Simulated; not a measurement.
# Data sheet: KTaO3 (DFT)

KTaO3:
```cif
data_KO3Ta
_chemical_formula_sum 'K1 Ta1 O3'
_space_group_name_H-M_alt 'P 1'
_space_group_IT_number 1
_cell_length_a 3.95200
_cell_length_b 3.95200
_cell_length_c 3.95200
_cell_angle_alpha 90.000
_cell_angle_beta 90.000
_cell_angle_gamma 90.000
loop_
_space_group_symop_operation_xyz
  'x, y, z'
loop_
_atom_site_label
_atom_site_type_symbol
_atom_site_fract_x
_atom_site_fract_y
_atom_site_fract_z
_atom_site_occupancy
K1 K 0.00000 0.00000 0.00000 1
Ta1 Ta 0.50000 0.50000 0.50000 1
O1 O 0.00000 0.50000 0.50000 1
O2 O 0.50000 0.50000 0.00000 1
O3 O 0.50000 0.00000 0.50000 1
```

Space group Pm-3m (No. 221), cubic perovskite; conventional cell a = b = c = 3.9520 Å, α = β = γ = 90.00°.

Method: LDA in a plane-wave PAW code. The cell and atoms are relaxed at this level. Other levels are named where they apply.

### Cell and energy

```json
{
  "volume_per_atom": "12.34 Å³",
  "density": "7.21 g/cm³",
  "Formation energy from the elements (no fitted shifts)": "-2.85 eV/atom"
}
```

### Electronic structure

```json
{
 "band_gap": "2.13 eV (indirect)",
 "valence_band_maximum": "at R",
 "conduction_band_minimum": "at Γ",
 "smallest_direct_gap_on_the_standard_path": "2.73 eV",
 "Electron effective mass, band 1 of 3 at the edge": "5.8 along [100], 0.56 along [110], 0.43 along [111] (mₑ)",
 "Electron effective mass, band 2 of 3 at the edge": "0.26 along [100], 0.43 along [110], 0.35 along [111] (mₑ)",
 "Electron effective mass, band 3 of 3 at the edge": "0.26 along [100], 0.26 along [110], 0.35 along [111] (mₑ)"
}
```

### Mechanics

```json
{
  "Bulk modulus (Birch–Murnaghan fit)": "218 GPa",
  "Pressure derivative B′": "4.4",
  "Elastic constants (relaxed ions, GPa)": "C11 = 490, C12 = 82.1, C44 = 101",
  "mechanical_stability": "stable (all eigenvalues of C positive)",
  "hill_bulk_and_shear_moduli": "218 and 135 GPa",
  "Young's modulus": "335 GPa",
  "Poisson's ratio": "0.24",
  "debye_temperature_from_the_elastic_constants": "617 K"
}
```

### Dielectric response

```json
{
  "Electronic dielectric constant ε∞ (DFPT)": "5.45",
  "Static dielectric constant ε0 (ions relaxed, cell fixed)": "202",
  "Born charges (a third of the trace)": "K +1.15, Ta +8.73, O -3.29 e"
}
```

### Phonons

```json
{
  "Highest zone-centre frequency (without LO–TO term)": "553 cm⁻¹",
  "zone_centre_stability": "no imaginary mode at Γ",
  "dynamical_stability_on_the_path": "stable (no imaginary branch)",
  "zero_point_energy": "59.3 meV/atom",
  "Vibrational entropy at 300 K": "22.0 J/(K·mol of atoms)"
}
```

Measured values beside these (the calculation is for a static lattice, so differences also hold thermal and zero-point effects unless the basis says static lattice):

| quantity | measured | LDA | basis and source |
|---|---|---|---|
| gap (eV) | 3.64 | 2.13 (no spin–orbit coupling) | indirect; temperature not stated; as given in Burak Himmetoglu, Anderson Janotti, Journal of Physics Condensed Matter (2016), arXiv:1601.06205 |
| B₀ (GPa) | 220 | 218 | temperature not stated; as given in S. Tinte, M. G. Stachiotti, C. O. Rodriguez et al., Physical review. B, Condensed matter (1998), arXiv:cond-mat/9809379 |
| ε∞ | 4.59 | 5.45 | room temperature; 300 K; as given in Yoshimasa Fujii, Tunetaro Sakudo, Journal of the Physical Society of Japan (1976), doi:10.1143/jpsj.41.888 |
| C11 (GPa) | 431 | 490 | temperature not stated; as given in arXiv:2111.11352 |
| C12 (GPa) | 103 | 82.1 | temperature not stated; as given in arXiv:2111.11352 |
| C44 (GPa) | 109 | 101 | temperature not stated; as given in arXiv:2111.11352 |

The cell was relaxed with LDA under the symmetry of its start. The run is not spin-polarised. The references are the lowest solids computed at this level, not always the standard phases (solids in place of the gases). Spin–orbit coupling is left out wherever it is not named.

Potentials: the later of the program's two PAW sets.
